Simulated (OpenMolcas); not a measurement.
# NH (imidogen) at USlater/aug-cc-pVDZ

Aim: the energy change on altering one bond length of NH (imidogen) at USlater/aug-cc-pVDZ, from 2 runs. 

The calculation is run with OpenMolcas 26.06.

**Experimental background.**

Q: What is the bond length?
A: The isotope-independent Born–Oppenheimer equilibrium distance is 103.606721 ± 0.000013 pm, derived from a Dunham analysis of rotational and ro-vibrational data for NH, ¹⁵NH, ND and ¹⁵ND [1].

Q: What are the rotational constants of ¹⁵ND?
A: Millimetre and submillimetre-wave spectroscopy of a discharge in ¹⁵N₂, D₂ and argon, in a cell cooled by liquid nitrogen, gives B₀ = 261083.4809 ± 0.0096 MHz and B₁ = 253597.797 ± 0.024 MHz, with 1σ statistical errors [1]. Zero-point motion places B₀ about 1.4 % below the equilibrium constant, as half the step from B₀ to B₁ shows.

Q: How large is the spin-spin splitting?
A: For ¹⁵ND in v = 0, the same spectra give the electron spin-spin parameter λ₀ = 27544.852 ± 0.022 MHz [1]; the zero-field splitting D is 2λ.

Q: What are the hyperfine constants?
A: In v = 0 of ¹⁵ND, the Fermi contact constants b_F are −26.519 ± 0.020 MHz for ¹⁵N and −10.062 ± 0.021 MHz for D, and the dipolar constants c are 95.154 ± 0.056 MHz and 14.236 ± 0.078 MHz [1]. The deuterium quadrupole coupling eQq is 0.271 ± 0.093 MHz [1], so its 1σ error is about a third of the value.

Q: Where does NH emit?
A: A peak at 336.0 nm in the optical emission of an Ar/H₂/N₂ hollow cathode discharge is attributed, with reference to earlier work, to the A ³Π–X ³Σ⁻ band [2]. It is the position of an emission band, not a vertical excitation energy.

Sources

[1] "The rotational spectrum of $^{15}$ND. Isotopic-independent Dunham-type analysis of the imidogen radical" (2018, arXiv:1811.02370)
[2] "Generation of Ammonia in a Pulsed Hollow Cathode Discharge Operated in an Ar/H2/N2 Gas Mixture Detected by Fourier Transform Infrared" (2024, doi:10.1021/acssuschemeng.4c08054)

This is context; the session makes no direct comparison.

## Step 1: The structure to begin with

NH: 2 atoms, total charge 0, spin state triplet. As SMILES, `[NH]`. Geometry: the measured bond length.

Bond lengths: N1–H2 1.036 Å.

## Step 2: The energy at USlater/aug-cc-pVDZ

File mol.xyz:

```xyz
2

N      0.000000     0.000000     0.000000
H      0.000000     0.000000     1.036210
```

File job.input:

```
>>> EXPORT MOLCAS_PRINT=2
&gateway
baslib
$CurrDir
coord
mol.xyz
basis
aug-cc-pVDZ
group
NoSym
&seward
&scf
uhf
spin
3
ksdft
HFS
prorbitals
0
```

The basis set aug-cc-pVDZ is read from a file made from the Basis Set Exchange's data (not shown).

The run is started by

```sh
$ export MOLCAS_MEM=1860
$ pymolcas job.input > job.log
```

What it wrote:

```text
--- Start Module: gateway ---
[...]
--- Stop Module: gateway /rc=_RC_ALL_IS_WELL_ ---
--- Start Module: seward ---
[...]
      Basis functions           32
--- Stop Module: seward /rc=_RC_ALL_IS_WELL_ ---
--- Start Module: scf ---
[...]
       Convergence after  14 Iterations
[...]
::    Total KS-DFT energy                             -54.2514915366
[...]
      Total spin, S                                     1.0029620709
[...]
      Total electronic charge=    8.000000
      Total            charge=   -0.000000
[...]
      Dipole Moment (debye):
      Origin of the operator (angstrom)=    0.0000    0.0000    0.0696
                   X= -5.1319E-16               Y=  3.1712E-16               Z=  1.5128E+00           Total=  1.5128E+00
      Quadrupole Moment (debye*angstrom):
[...]
--- Stop Module: scf /rc=_RC_ALL_IS_WELL_ ---
[...]
```

It took 3 s on 1 thread of Intel Xeon Platinum 8488C (Sapphire Rapids), shared host; peak memory 0.37 GiB.

## Step 3: The distorted shape

File mol.xyz:

```xyz
2

N      0.000000     0.000000    -0.103590
H      0.000000     0.000000     1.036210
```

File job.inp:

```
* HN Kohn-Sham DFT
>>> EXPORT MOLCAS_PRINT=2
&GATEWAY
BASLIB=$CurrDir
COORD=mol.xyz
BASIS=aug-cc-pVDZ
GROUP=NoSym
&SEWARD
&SCF
UHF
SPIN=3
KSDFT=HFS
PRORBITALS=0
```

The basis set aug-cc-pVDZ is read from a file made from the Basis Set Exchange's data (not shown).

The run is started by

```sh
$ export MOLCAS_MEM=1860
$ pymolcas job.inp > job.log
```

What it wrote:

```text
--- Start Module: gateway ---
[...]
--- Stop Module: gateway /rc=_RC_ALL_IS_WELL_ ---
--- Start Module: seward ---
[...]
      Basis functions           32
--- Stop Module: seward /rc=_RC_ALL_IS_WELL_ ---
--- Start Module: scf ---
[...]
       Convergence after  14 Iterations
[...]
::    Total KS-DFT energy                             -54.2511165241
[...]
      Total spin, S                                     1.0042112284
[...]
      Total electronic charge=    8.000000
      Total            charge=   -0.000000
[...]
      Dipole Moment (debye):
      Origin of the operator (angstrom)=    0.0000    0.0000   -0.0271
                   X= -4.1583E-16               Y= -7.0533E-16               Z=  1.4219E+00           Total=  1.4219E+00
      Quadrupole Moment (debye*angstrom):
[...]
--- Stop Module: scf /rc=_RC_ALL_IS_WELL_ ---
[...]
```

Wall time 2.6 s (1 thread of Intel Xeon Platinum 8488C (Sapphire Rapids), shared host); peak memory 0.37 GiB.

## Step 4: What came out

Level: USlater/aug-cc-pVDZ.

| quantity | value |
| --- | --- |
| first shape: total energy | -54.25149 Eh |
| first shape: dipole moment | 1.51 D |
| first shape: HOMO energy (highest over α and β) | -6.97 eV |
| first shape: LUMO energy (lowest over α and β) | -3.04 eV |
| first shape: ⟨S²⟩ | 2.009 |
| distorted shape: total energy | -54.25112 Eh |
| distorted shape: dipole moment | 1.42 D |
| distorted shape: HOMO energy (highest over α and β) | -6.93 eV |
| distorted shape: LUMO energy (lowest over α and β) | -2.98 eV |
| distorted shape: ⟨S²⟩ | 2.013 |
| energy change with the N1–H2 bond stretched from 1.036 to 1.140 Å | 0.010 eV |

With the N1–H2 bond stretched from 1.036 to 1.140 Å the energy rises by 0.01 eV (1.0 kJ/mol). The first shape isn't relaxed at this level, so the change isn't measured from a minimum.
